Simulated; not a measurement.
fcc Au was calculated with PBEsol (PAW).

Run with plane-wave cutoff 520 eV, 28×28×28 k mesh, Fermi–Dirac smearing of a width set by the program, scalar-relativistic PAW data made under PBE.

Cell (relaxed at this level):

```cif
data_Au4
_chemical_formula_sum 'Au4'
_space_group_name_H-M_alt 'Fm-3m'
_space_group_IT_number 225
_space_group_name_Hall '-F 4 2 3'
_cell_length_a 4.08288
_cell_length_b 4.08288
_cell_length_c 4.08288
_cell_angle_alpha 90.000
_cell_angle_beta 90.000
_cell_angle_gamma 90.000
loop_
_atom_site_label
_atom_site_type_symbol
_atom_site_symmetry_multiplicity
_atom_site_Wyckoff_symbol
_atom_site_fract_x
_atom_site_fract_y
_atom_site_fract_z
_atom_site_occupancy
Au1 Au 4 a 0.00000 0.00000 0.00000 1
```
(The calculation used a cell of 1 atom; values per cell refer to that cell.)

Task: Predict the elastic constant C12, Voigt–Reuss–Hill bulk modulus, elastic constant C44 and elastic constant C11.

Result: 
* **elastic constant C12**: 164 GPa
* **Voigt–Reuss–Hill bulk modulus**: 175 GPa
* **elastic constant C44**: 39.6 GPa
* **elastic constant C11**: 196 GPa

Measured, for comparison: elastic constant C12 170 GPa, elastic constant C44 45.4 GPa, elastic constant C11 202 GPa (0 K, extrapolated to 0 K; zero-point effects included; as tabulated in Malica and Corso (2021), arXiv:2109.00459). Computed (rounded) less measured: elastic constant C12 -4 %, elastic constant C44 -13 %, elastic constant C11 -3 %.

Elastic constants are with the ions relaxed.

Spin–orbit coupling is not included; it can shift volumes and moduli of such heavy elements.

The computed numbers hold no vibrational or temperature effects.

Cost on a shared machine: about 5 core-minutes (a rough figure).
